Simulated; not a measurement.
# BH₄+ (triplet): one geometry, many settings at scale of all distances = 2.030, part 2 of 2

Gaussian basis; the settings change from run to run. The steps go on from the part before.

### Step 6. MP2 on UHF/cc-pVDZ

Input file in.yaml:

```yaml
crystal:
  periodic: [false, false, false]
  atoms:
    - {symbol: B, position_ang: [0.000000, 0.000000, 0.000000]}
    - {symbol: H, position_ang: [0.959124, 0.987179, 2.146327]}
    - {symbol: H, position_ang: [-0.986155, -0.955894, 2.148238]}
    - {symbol: H, position_ang: [-0.957983, 0.956946, -2.160483]}
    - {symbol: H, position_ang: [0.985014, -0.988231, -2.134083]}
basis:
  gaussian: {orbitals: cc-pVDZ}
total_charge: 1
magnetization: {spin_polarized: true, initial_magnetization: 2}
correlation: {method: mp2, electrons: all}
accuracy: high
output: {forces: true}
```

Run with:

```bash
$ dft run in.yaml --threads 1 --pin off --events-out ev --progress --plain --max-ram 2393MiB
```

The program printed (excerpt; [...] marks lines left out):

```text
Functional definition: HF
  name "HF"
  cite "Fock, Z. Phys. 61, 126 (1930) doi:10.1007/BF01340294"
  parent pbe
[...]
666 factors; integrals over basis functions are off by at most 5.7e-9 eV
[...]
mean field -714.06815046 eV, -26.2415205166 hartree, gradient 2.8e-8 eV, S^2 3.109147; 21 other end points of the search recorded, 0 dependent functions left out
reference -714.06815046 eV, -26.2415205166 hartree; 5, 3 occupied and 29, 31 virtual orbitals, 666 factors
second order -0.88213762 eV of doubles, -0.00000000 eV of singles
[...]
WARN: the results are in doubt because the forces break the atoms' symmetry
Total energy: -714.95028808 eV, -26.2739384761 hartree
Atom 0 at     0.000000     0.000000     0.000000 Å, force    -0.124274     0.124549     0.136046 eV/Å
Atom 1 at     0.959124     0.987179     2.146327 Å, force     0.031697     0.010332    -0.149062 eV/Å
Atom 2 at    -0.986155    -0.955894     2.148238 Å, force    -0.010514    -0.031831    -0.149021 eV/Å
Atom 3 at    -0.957983     0.956946    -2.160483 Å, force     0.107489    -0.107438     0.175500 eV/Å
Atom 4 at     0.985014    -0.988231    -2.134083 Å, force    -0.004397     0.004389    -0.013464 eV/Å
Dipole moment:    -0.012859     0.012861    -0.012330 e Å
In doubt: the forces break the atoms' symmetry
```

It took 0.75 s on 1 thread of Arm Neoverse V2, shared host.

From the report: ⟨S²⟩ of the determinant 3.109 (pure triplet: 2.00). The determinant is far from a pure spin state, so its energy mixes those of several spin states (harmless only where they are near-degenerate, as at dissociation). The program marks this result as in doubt; its last lines say why.

### Step 7. CASSCF(4,9)/cc-pVDZ

in.yaml: that of step 6 with these lines changed.

```diff
@@ -11,5 +11,4 @@
 total_charge: 1
-magnetization: {spin_polarized: true, initial_magnetization: 2}
-correlation: {method: mp2, electrons: all}
-accuracy: high
-output: {forces: true}
+magnetization: {spin_polarized: false, initial_magnetization: 2}
+correlation: {active_space: {window: {electrons: 4, orbitals: 9}, states: [{multiplicity: 3, weights: [1, 1, 1]}]}}
+scf: {lower_state_search: light}
```

Launched as before.

The program printed:

```text
Functional definition: HF
  name "HF"
  cite "Fock, Z. Phys. 61, 126 (1930) doi:10.1007/BF01340294"
  parent pbe
  exchange = exact_x
  correlation = 0
594 factors; integrals over basis functions are off by at most 1.1e-7 eV
mean field evaluation 1: about -707.6252 eV, gradient 7.2e0 eV
mean field evaluation 2: about -707.6265 eV, gradient 7.2e0 eV
mean field evaluation 4: about -708.9583 eV, gradient 5.3e0 eV
mean field evaluation 8: about -710.2500 eV, gradient 1.6e0 eV
mean field evaluation 16: about -710.2960 eV, gradient 1.7e-2 eV
mean field evaluation 32: about -710.2960 eV, gradient 4.8e-4 eV
mean field evaluation 64: about -710.2960 eV, gradient 5.1e-6 eV
mean field -710.29597929 eV, -26.1028957831 hartree, gradient 9.3e-7 eV, S^2 2.000000; 3 other end points of the search recorded, 0 dependent functions left out
reference -710.29597929 eV, -26.1028957831 hartree; 5, 3 occupied and 29, 31 virtual orbitals, 594 factors
state -714.01159645 eV, -26.2394421951 hartree
state -714.01016439 eV, -26.2393895678 hartree
state -713.97711792 eV, -26.2381751326 hartree
Total energy: -713.99962625 eV, -26.2390022985 hartree
```

Run time: 9 s. Hardware: 1 thread of Arm Neoverse V2, shared host.

From the report: 1,296 determinants; active occupations (of the averaged states) 1.16, 0.98, 0.93, 0.93, 0.00, 0.00, 0.00, 0.00, 0.00.

### Step 8. CCSDT(Q) on UHF/cc-pVDZ

in.yaml: that of step 7 with these lines changed.

```diff
@@ -11,4 +11,4 @@
 total_charge: 1
-magnetization: {spin_polarized: false, initial_magnetization: 2}
-correlation: {active_space: {window: {electrons: 4, orbitals: 9}, states: [{multiplicity: 3, weights: [1, 1, 1]}]}}
-scf: {lower_state_search: light}
+magnetization: {spin_polarized: true, initial_magnetization: 2}
+correlation: {method: ccsdt_q, electrons: valence}
+scf: {lower_state_search: off}
```

The command is unchanged.

The program printed (excerpt; [...] marks lines left out):

```text
Functional definition: HF
  name "HF"
  cite "Fock, Z. Phys. 61, 126 (1930) doi:10.1007/BF01340294"
  parent pbe
[...]
594 factors; integrals over basis functions are off by at most 1.1e-7 eV
[...]
mean field -714.06815044 eV, -26.2415205158 hartree, gradient 2.4e-6 eV, S^2 3.109147; 0 other end points of the search recorded, 0 dependent functions left out
1 core orbitals not correlated: weight in the atoms' cores, before any rotation towards them, 1.000 or more for the frozen orbitals, at most 0.000 for the correlated occupied ones
reference -714.06815044 eV, -26.2415205158 hartree; 4, 2 occupied and 29, 31 virtual orbitals, 594 factors
second order -0.85309339 eV of doubles, -0.00000000 eV of singles
cycle   1  -1.18268278 eV  change   -3.3e-1 eV  update   7.3e-2
[...]
cycle  64  -1.68943384 eV  change   -6.8e-8 eV  update   1.9e-7
perturbative correction -0.00379284 eV, -0.0001393842 hartree
Total energy: -715.76137711 eV, -26.3037454483 hartree
Checks for a lower state left out: stability, starts, cluster_reference, orbital_swaps, neighbouring_geometries, increment
```

Run time: 7 s. Hardware: 1 thread of Arm Neoverse V2, shared host.

From the report: ⟨S²⟩ of the determinant 3.109 (pure triplet: 2.00); correlation -1.6932 eV; T1 0.058; largest double amplitude 0.21. The determinant is far from a pure spin state, so its energy mixes those of several spin states (harmless only where they are near-degenerate, as at dissociation).

### Step 9. CISD/cc-pVDZ

in.yaml: that of step 8 with these lines changed.

```diff
@@ -11,4 +11,4 @@
 total_charge: 1
-magnetization: {spin_polarized: true, initial_magnetization: 2}
-correlation: {method: ccsdt_q, electrons: valence}
+magnetization: {spin_polarized: false, initial_magnetization: 2}
+correlation: {active_space: {ras: {orbitals: [2, 2, 29], electrons: 6, max_holes: 2, max_particles: 2}, fixed_orbitals: true}}
 scf: {lower_state_search: off}
```

Same command.

The program printed:

```text
Functional definition: HF
  name "HF"
  cite "Fock, Z. Phys. 61, 126 (1930) doi:10.1007/BF01340294"
  parent pbe
  exchange = exact_x
  correlation = 0
these checks for a lower state are left out or cut short: stability, starts, cluster_reference, orbital_swaps, neighbouring_geometries, increment
303 factors; integrals over basis functions are off by at most 8.8e-4 eV
mean field evaluation 1: about -707.6252 eV, gradient 7.2e0 eV
mean field evaluation 2: about -707.6265 eV, gradient 7.2e0 eV
mean field evaluation 4: about -708.9583 eV, gradient 5.3e0 eV
mean field evaluation 8: about -710.2500 eV, gradient 1.6e0 eV
mean field evaluation 16: about -710.2960 eV, gradient 1.7e-2 eV
mean field -710.29596831 eV, -26.1028953795 hartree, gradient 8.9e-7 eV, S^2 2.000000; 0 other end points of the search recorded, 0 dependent functions left out
reference -710.29596831 eV, -26.1028953795 hartree; 5, 3 occupied and 29, 31 virtual orbitals, 303 factors
state -714.95512894 eV, -26.2741163747 hartree
Total energy: -714.95512894 eV, -26.2741163747 hartree
Checks for a lower state left out: stability, starts, cluster_reference, orbital_swaps, neighbouring_geometries, increment
```

Run time: 0.48 s. Hardware: 1 thread of Arm Neoverse V2, shared host.

From the report: 8,958 determinants.

### Step 10. BCCD on ROHF/def2-SVP

in.yaml: that of step 9 with these lines changed.

```diff
@@ -9,6 +9,5 @@
 basis:
-  gaussian: {orbitals: cc-pVDZ}
+  gaussian: {orbitals: def2-SVP}
 total_charge: 1
 magnetization: {spin_polarized: false, initial_magnetization: 2}
-correlation: {active_space: {ras: {orbitals: [2, 2, 29], electrons: 6, max_holes: 2, max_particles: 2}, fixed_orbitals: true}}
-scf: {lower_state_search: off}
+correlation: {method: bccd, electrons: valence}
```

Launched as before.

The program printed (excerpt; [...] marks lines left out):

```text
Functional definition: HF
  name "HF"
  cite "Fock, Z. Phys. 61, 126 (1930) doi:10.1007/BF01340294"
  parent pbe
[...]
350 factors; integrals over basis functions are off by at most 4.1e-4 eV
[...]
mean field -709.38184262 eV, -26.0693018800 hartree, gradient 2.7e-6 eV, S^2 2.000000; 5 other end points of the search recorded, 0 dependent functions left out
[...]
determinant -709.38184262 eV, -26.0693018800 hartree, with singles and doubles -714.12716887 eV, -26.2436894033 hartree
determinant -707.88904051 eV, -26.0144424142 hartree, with singles and doubles -714.35951676 eV, -26.2522280306 hartree
determinant -707.73809170 eV, -26.0088951480 hartree, with singles and doubles -713.29481250 eV, -26.2131008707 hartree
determinant -707.55368971 eV, -26.0021184997 hartree, with singles and doubles -713.32907792 eV, -26.2143601016 hartree
determinant -709.38184262 eV, -26.0693018800 hartree, with singles and doubles -714.72597518 eV, -26.2656951292 hartree
determinant -707.88904051 eV, -26.0144424142 hartree, with singles and doubles -714.72535777 eV, -26.2656724398 hartree
unrestricted determinant -713.17744123 eV, -26.2087875562 hartree, S^2 3.1485
1 core orbitals not correlated: weight in the atoms' cores, before any rotation towards them, 1.000 or more for the frozen orbitals, at most 0.000 for the correlated occupied ones
reference -709.38184262 eV, -26.0693018800 hartree; 4, 2 occupied and 29, 31 virtual orbitals, 350 factors
second order -2.98118101 eV of doubles, -0.00947681 eV of singles
cycle   1  -5.47321057 eV  change   -1.3e-1 eV  update   3.1e-2
[...]
cycle  16  -5.37665586 eV  change    1.6e-6 eV  update   1.2e-6
WARN: these amplitudes may be one of several solutions (largest doubles amplitude 0.67, level shift 4.27 eV)
Total energy: -714.75849848 eV, -26.2668903386 hartree
```

It took 1.7 s on 1 thread of Arm Neoverse V2, shared host.

From the report: correlation -5.3767 eV; largest double amplitude 0.67. The report flags that the cluster equations may have other roots.

### Step 11. The runs in one table

Where basis and cores are those of an earlier FCI/cc-pVDZ run (-715.7667 eV), and the state is the same kind, the miss against it is given. † marks a result that the program doubts.

| level | correlated | functions | energy (eV) | from FCI (meV) | time |
| --- | --- | --- | --- | --- | --- |
| CCSD(T) on UHF/cc-pVDZ | outside noble gas | 34 | -715.7381 | 28.6 | 4.2 s |
| CASSCF(2,3)/def2-SVP |  | 34 | -709.3818 |  | 0.24 s |
| CCSDT on ROHF/6-31G* † | outside noble gas | 23 | -715.5547 |  | 1.5 s |
| CCSD on ROHF/cc-pVDZ (beside a point charge) † | all | 34 | -712.6980 |  | 6 s |
| MP2 on UHF/cc-pVDZ † | all | 34 | -714.9503 |  | 0.75 s |
| CASSCF(4,9)/cc-pVDZ (mean of several states) |  | 34 | -713.9996 |  | 9 s |
| CCSDT(Q) on UHF/cc-pVDZ | valence | 34 | -715.7614 | 5.3 | 7 s |
| CISD/cc-pVDZ | outside noble gas | 34 | -714.9551 | 811.6 | 0.48 s |
| BCCD on ROHF/def2-SVP † | valence | 34 | -714.7585 |  | 1.7 s |

### Step 12. What came out

The summary covers parts 1 to 2.

| quantity | value |
| --- | --- |
| runs | 9 |
| quickest | CASSCF(2,3)/def2-SVP, 0.24 s |
| slowest | CASSCF(4,9)/cc-pVDZ (mean of several states), 9 s |

In words: Total energies in different bases, with other cores or another treatment of relativity can't be set against each other. CASSCF(4,9)/cc-pVDZ (mean of several states) took 38 times as long as CASSCF(2,3)/def2-SVP; the jobs differ in more than the method. Among the correlated runs with a miss given, it spans +5 to +812 meV.
